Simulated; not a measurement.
## Rutile PbO2

All values below come from RPBE (PAW).

Settings: plane-wave cutoff 520 eV, 12×12×16 k mesh (along the axes of the cell as run), Fermi–Dirac smearing 0.05 eV, scalar-relativistic PAW data made under PBE.

Cell: relaxed at this level.

For rutile PbO2, the volume per atom is 15.31 Å³/atom and the bulk modulus is 90.6 GPa. The lattice parameter a is 5.157 Å and the lattice parameter c is 3.455 Å. The smallest direct gap on the k points sampled is 0.06 eV (under three smearing widths, so not firm) and the pressure derivative B′ of the bulk modulus comes out as 6.8.

Measured, for comparison: lattice constant a 4.958 Å (room temperature, not corrected to a static lattice, our sources range from 4.950 to 4.958; as tabulated in Hiroi (2015), arXiv:1503.02262); lattice parameter c 3.388 Å (room temperature, not corrected to a static lattice; as tabulated in Hiroi (2015), arXiv:1503.02262). Computed (rounded) less measured: lattice constant a +4.0 % (+4.0 % to +4.2 % over the range), lattice parameter c +2.0 %.

Note: the cell is over a tenth larger than the published one: the level's own overestimate first of all, though another phase or state, or a fault of the published cell, is possible; the bulk modulus comes from volumes at which shape and atoms were relaxed.

Spin–orbit coupling is not included. The smallest gap between any two of the sampled k points is 0.01 eV, less than the smearing width; the bands may well touch or overlap between these points, so this run does not show a semiconductor.

Computed values are for the static lattice.

It cost about 40 core-minutes (a rough figure) of CPU time.

The program is a code for electronic structure.
